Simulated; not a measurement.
**LiPH2 (triplet): the correlation ladder at distance P1–H4 = 1.308 Å, 6-31G**

Aim: climb from Hartree-Fock through coupled cluster and multireference methods for LiPH2 (triplet) at one geometry and basis, and see what each rung misses.

Method: 6-31G, core rule «outside noble gas», up to 6 orbitals frozen; program: unnamed code, Gaussian basis.

To be run: UHF; CCSD(T) on ROHF; CCSD(T) on UHF; BCCD(T) on ROHF; CISD; CCSDT(Q) on ROHF; CCSDT(Q) on UHF; CASSCF and MRCISD+Q, 4 electrons in 4 orbitals; CASSCF and NEVPT2, 4 electrons in 4 orbitals; Full CI.

44 further runs of the same task are left out: 23 for a known fault of the program, 18 that didn't finish, 3 set aside as unsound or not needed.

## Step 1: The geometry

The geometry derives from a PBE0/def2-TZVP stationary point (not a proven minimum). One bond is set to the value named and the two fragments are kept rigid.

4 atoms, charge 0, spin multiplicity 3.

Atoms are counted from 1 here; the program's logs count them from 0.

Bond lengths: P1–H3 1.430 Å, P1–H4 1.308 Å. Angles: H3–P1–H4 93.2°.

In the tables R marks a restricted open-shell determinant and U an unrestricted one; 'pair' is the active space of 4 electrons in 4 orbitals; energies count from the table's Hartree-Fock row.

## Step 2: UHF

in.yaml reads:

```yaml
crystal:
  periodic: [false, false, false]
  atoms:
    - {symbol: P, position_ang: [0.000000, 0.024597, 0.489749]}
    - {symbol: Li, position_ang: [0.000000, -0.003832, -2.576655]}
    - {symbol: H, position_ang: [0.000000, 0.501578, 1.837675]}
    - {symbol: H, position_ang: [0.000000, -1.231047, 0.856114]}
basis:
  gaussian: {orbitals: 6-31G}
magnetization: {spin_polarized: true, initial_magnetization: 2}
hamiltonian: {xc: hf}
output: {orbitals: {seedname: orbitals}}
```

Launch:

```console
$ dft run in.yaml --threads 1 --pin off --events-out ev --progress --plain --max-ram 2393MiB
```

Log:

```text
Functional definition: HF
  name "HF"
  cite "Fock, Z. Phys. 61, 126 (1930) doi:10.1007/BF01340294"
  parent pbe
  exchange = exact_x
  correlation = 0
330 factors; integrals over basis functions are off by at most 2.5e-4 eV
mean field evaluation 1: about -9502.5313 eV, gradient 6.0e0 eV
mean field evaluation 2: about -9502.5827 eV, gradient 6.1e0 eV
mean field evaluation 4: about -9503.1208 eV, gradient 5.8e-1 eV
mean field evaluation 8: about -9503.1355 eV, gradient 2.5e-1 eV
mean field evaluation 16: about -9500.9531 eV, gradient 5.6e0 eV
mean field evaluation 32: about -9502.8827 eV, gradient 1.2e0 eV
mean field -9503.13920578 eV, -349.2339243532 hartree, gradient 1.8e-5 eV, S^2 2.006990; 0 other end points of the search recorded, 0 dependent functions left out
reference -9503.13920578 eV, -349.2339243532 hartree; 11, 9 occupied and 15, 17 virtual orbitals, 330 factors
Total energy: -9503.13920578 eV, -349.2339243532 hartree
```

It took 0.33 s on 1 thread of Intel Xeon at 2.60GHz, shared host.

From the report: ⟨S²⟩ of the determinant 2.007 (pure triplet: 2.00).

## Step 3: CCSD(T) on ROHF

Changes to in.yaml since step 2:

```diff
@@ -9,4 +9,4 @@
   gaussian: {orbitals: 6-31G}
-magnetization: {spin_polarized: true, initial_magnetization: 2}
-hamiltonian: {xc: hf}
-output: {orbitals: {seedname: orbitals}}
+magnetization: {spin_polarized: false, initial_magnetization: 2}
+correlation: {method: ccsd_t, electrons: outside_noble_gas}
+output: {forces: true}
```

Launched as before.

Log (excerpt; [...] marks lines left out):

```text
Functional definition: HF
  name "HF"
  cite "Fock, Z. Phys. 61, 126 (1930) doi:10.1007/BF01340294"
  parent pbe
[...]
330 factors; integrals over basis functions are off by at most 2.5e-4 eV
[...]
mean field -9503.09105604 eV, -349.2321548830 hartree, gradient 3.8e-6 eV, S^2 2.000000; 5 other end points of the search recorded, 0 dependent functions left out
[...]
determinant -9503.09105604 eV, -349.2321548830 hartree, with singles and doubles -9504.89552038 eV, -349.2984677245 hartree
determinant -9501.50422767 eV, -349.1738400160 hartree, with singles and doubles -9503.31509334 eV, -349.2403881020 hartree
determinant -9501.36014905 eV, -349.1685452243 hartree, with singles and doubles -9503.17830548 eV, -349.2353612408 hartree
determinant -9500.64638770 eV, -349.1423149785 hartree, with singles and doubles -9502.52990307 eV, -349.2115328918 hartree
6 core orbitals not correlated: weight in the atoms' cores, before any rotation towards them, 1.000 or more for the frozen orbitals, at most 0.000 for the correlated occupied ones
reference -9503.09105604 eV, -349.2321548830 hartree; 5, 3 occupied and 15, 17 virtual orbitals, 330 factors
second order -1.30553743 eV of doubles, -0.02801884 eV of singles
cycle   1  -1.80448649 eV  change   -2.2e-5 eV  update   3.3e-4
[...]
cycle   9  -1.80451515 eV  change    4.8e-7 eV  update   2.5e-7
perturbative correction -0.01777109 eV, -0.0006530754 hartree
[...]
Total energy: -9504.91334228 eV, -349.2991226671 hartree
Atom 0 at     0.000000     0.024597     0.489749 Å, force    -0.000000     3.441025    -1.500124 eV/Å
Atom 1 at     0.000000    -0.003832    -2.576655 Å, force     0.000000     0.040963     0.001801 eV/Å
Atom 2 at     0.000000     0.501578     1.837675 Å, force    -0.000000     0.455859     0.535360 eV/Å
Atom 3 at     0.000000    -1.231047     0.856114 Å, force    -0.000000    -3.937846     0.962962 eV/Å
Dipole moment:    -0.000000     0.045010     0.833441 e Å
```

Run time: 1 s. Hardware: 1 thread of Intel Xeon at 2.60GHz, shared host.

From the report: correlation -1.8223 eV; T1 0.014; largest double amplitude 0.05.

## Step 4: CCSD(T) on UHF

Changes to in.yaml since step 3:

```diff
@@ -9,3 +9,3 @@
   gaussian: {orbitals: 6-31G}
-magnetization: {spin_polarized: false, initial_magnetization: 2}
+magnetization: {spin_polarized: true, initial_magnetization: 2}
 correlation: {method: ccsd_t, electrons: outside_noble_gas}
```

Same command.

Log (excerpt; [...] marks lines left out):

```text
Functional definition: HF
  name "HF"
  cite "Fock, Z. Phys. 61, 126 (1930) doi:10.1007/BF01340294"
  parent pbe
[...]
330 factors; integrals over basis functions are off by at most 2.5e-4 eV
[...]
mean field -9503.13920578 eV, -349.2339243532 hartree, gradient 2.0e-6 eV, S^2 2.006990; 2 other end points of the search recorded, 0 dependent functions left out
determinant -9503.13920578 eV, -349.2339243532 hartree, with singles and doubles -9504.89546804 eV, -349.2984658011 hartree
determinant -9501.55066532 eV, -349.1755465680 hartree, with singles and doubles -9503.31481502 eV, -349.2403778738 hartree
determinant -9501.41225980 eV, -349.1704602591 hartree, with singles and doubles -9503.17791423 eV, -349.2353468627 hartree
6 core orbitals not correlated: weight in the atoms' cores, before any rotation towards them, 1.000 or more for the frozen orbitals, at most 0.000 for the correlated occupied ones
reference -9503.13920578 eV, -349.2339243532 hartree; 5, 3 occupied and 15, 17 virtual orbitals, 330 factors
second order -1.29375618 eV of doubles, -0.00000000 eV of singles
cycle   1  -1.75628310 eV  change   -2.1e-5 eV  update   3.3e-4
[...]
cycle   8  -1.75628847 eV  change    2.0e-6 eV  update   8.4e-7
perturbative correction -0.01784552 eV, -0.0006558109 hartree
[...]
Total energy: -9504.91333977 eV, -349.2991225750 hartree
Atom 0 at     0.000000     0.024597     0.489749 Å, force    -0.000000     3.440994    -1.499711 eV/Å
Atom 1 at     0.000000    -0.003832    -2.576655 Å, force    -0.000000     0.040958     0.001771 eV/Å
Atom 2 at     0.000000     0.501578     1.837675 Å, force    -0.000000     0.455762     0.535043 eV/Å
Atom 3 at     0.000000    -1.231047     0.856114 Å, force    -0.000000    -3.937714     0.962898 eV/Å
Dipole moment:     0.000000     0.045021     0.833420 e Å
```

It took 0.9 s on 1 thread of Intel Xeon at 2.60GHz, shared host.

From the report: ⟨S²⟩ of the determinant 2.007 (pure triplet: 2.00); correlation -1.7741 eV; T1 0.010; largest double amplitude 0.05.

## Step 5: BCCD(T) on ROHF

Changes to in.yaml since step 4:

```diff
@@ -9,4 +9,3 @@
   gaussian: {orbitals: 6-31G}
-magnetization: {spin_polarized: true, initial_magnetization: 2}
-correlation: {method: ccsd_t, electrons: outside_noble_gas}
-output: {forces: true}
+magnetization: {spin_polarized: false, initial_magnetization: 2}
+correlation: {method: bccd_t, electrons: outside_noble_gas}
```

Same command.

Log (excerpt; [...] marks lines left out):

```text
Functional definition: HF
  name "HF"
  cite "Fock, Z. Phys. 61, 126 (1930) doi:10.1007/BF01340294"
  parent pbe
[...]
330 factors; integrals over basis functions are off by at most 2.5e-4 eV
[...]
mean field -9503.09105604 eV, -349.2321548830 hartree, gradient 3.8e-6 eV, S^2 2.000000; 5 other end points of the search recorded, 0 dependent functions left out
[...]
determinant -9503.09105604 eV, -349.2321548830 hartree, with singles and doubles -9504.89552038 eV, -349.2984677245 hartree
determinant -9501.50422767 eV, -349.1738400160 hartree, with singles and doubles -9503.31509334 eV, -349.2403881020 hartree
determinant -9501.36014905 eV, -349.1685452243 hartree, with singles and doubles -9503.17830548 eV, -349.2353612408 hartree
determinant -9500.64638770 eV, -349.1423149785 hartree, with singles and doubles -9502.52990307 eV, -349.2115328918 hartree
6 core orbitals not correlated: weight in the atoms' cores, before any rotation towards them, 1.000 or more for the frozen orbitals, at most 0.000 for the correlated occupied ones
reference -9503.09105604 eV, -349.2321548830 hartree; 5, 3 occupied and 15, 17 virtual orbitals, 330 factors
second order -1.30553743 eV of doubles, -0.02801884 eV of singles
cycle   1  -1.80467152 eV  change   -2.1e-4 eV  update   1.8e-3
[...]
cycle   7  -1.80386177 eV  change   -2.0e-6 eV  update   7.3e-6
perturbative correction -0.01824281 eV, -0.0006704108 hartree
Total energy: -9504.91316062 eV, -349.2991159913 hartree
```

Run time: 0.78 s. Hardware: 1 thread of Intel Xeon at 2.60GHz, shared host.

From the report: correlation -1.8221 eV; largest double amplitude 0.05.

## Step 6: CISD

Changes to in.yaml since step 5:

```diff
@@ -10,2 +10,2 @@
 magnetization: {spin_polarized: false, initial_magnetization: 2}
-correlation: {method: bccd_t, electrons: outside_noble_gas}
+correlation: {active_space: {ras: {orbitals: [3, 2, 15], electrons: 8, max_holes: 2, max_particles: 2}, fixed_orbitals: true}}
```

The command is unchanged.

Log:

```text
Functional definition: HF
  name "HF"
  cite "Fock, Z. Phys. 61, 126 (1930) doi:10.1007/BF01340294"
  parent pbe
  exchange = exact_x
  correlation = 0
330 factors; integrals over basis functions are off by at most 2.5e-4 eV
mean field evaluation 1: about -9502.5817 eV, gradient 7.7e0 eV
mean field evaluation 2: about -9502.6296 eV, gradient 7.9e0 eV
mean field evaluation 4: about -9503.0855 eV, gradient 4.0e-1 eV
mean field evaluation 8: about -9503.0906 eV, gradient 1.3e-1 eV
mean field evaluation 16: about -9502.9626 eV, gradient 1.3e0 eV
mean field -9503.09105604 eV, -349.2321548830 hartree, gradient 3.8e-6 eV, S^2 2.000000; 2 other end points of the search recorded, 0 dependent functions left out
reference -9503.09105604 eV, -349.2321548830 hartree; 11, 9 occupied and 15, 17 virtual orbitals, 330 factors
state -9504.84745979 eV, -349.2967015304 hartree
Total energy: -9504.84745979 eV, -349.2967015304 hartree
```

Run time: 0.48 s. Hardware: 1 thread of Intel Xeon at 2.60GHz, shared host.

From the report: 10,172 determinants.

## Step 7: CCSDT(Q) on ROHF

Changes to in.yaml since step 6:

```diff
@@ -10,2 +10,2 @@
 magnetization: {spin_polarized: false, initial_magnetization: 2}
-correlation: {active_space: {ras: {orbitals: [3, 2, 15], electrons: 8, max_holes: 2, max_particles: 2}, fixed_orbitals: true}}
+correlation: {method: ccsdt_q, electrons: outside_noble_gas}
```

The command is unchanged.

Log (excerpt; [...] marks lines left out):

```text
Functional definition: HF
  name "HF"
  cite "Fock, Z. Phys. 61, 126 (1930) doi:10.1007/BF01340294"
  parent pbe
[...]
535 factors; integrals over basis functions are off by at most 1.4e-7 eV
[...]
mean field -9503.09111714 eV, -349.2321571284 hartree, gradient 3.8e-6 eV, S^2 2.000000; 5 other end points of the search recorded, 0 dependent functions left out
[...]
determinant -9503.09111714 eV, -349.2321571284 hartree, with singles and doubles -9504.89557657 eV, -349.2984697895 hartree
determinant -9501.50430120 eV, -349.1738427180 hartree, with singles and doubles -9503.31516167 eV, -349.2403906131 hartree
determinant -9501.36022352 eV, -349.1685479612 hartree, with singles and doubles -9503.17837519 eV, -349.2353638026 hartree
determinant -9500.64646537 eV, -349.1423178330 hartree, with singles and doubles -9502.52997595 eV, -349.2115355700 hartree
6 core orbitals not correlated: weight in the atoms' cores, before any rotation towards them, 1.000 or more for the frozen orbitals, at most 0.000 for the correlated occupied ones
reference -9503.09111714 eV, -349.2321571284 hartree; 5, 3 occupied and 15, 17 virtual orbitals, 535 factors
second order -1.30555580 eV of doubles, -0.02801829 eV of singles
cycle   1  -1.65026083 eV  change   -3.2e-1 eV  update   4.8e-2
[...]
cycle  14  -1.82808767 eV  change    7.7e-7 eV  update   6.1e-7
perturbative correction -0.00084083 eV, -0.0000309000 hartree
Total energy: -9504.92004565 eV, -349.2993690113 hartree
```

Wall time 2.7 s (1 thread of Intel Xeon at 2.60GHz, shared host).

From the report: correlation -1.8289 eV; T1 0.015; largest double amplitude 0.05.

(Part 1 of 2 ends here.)
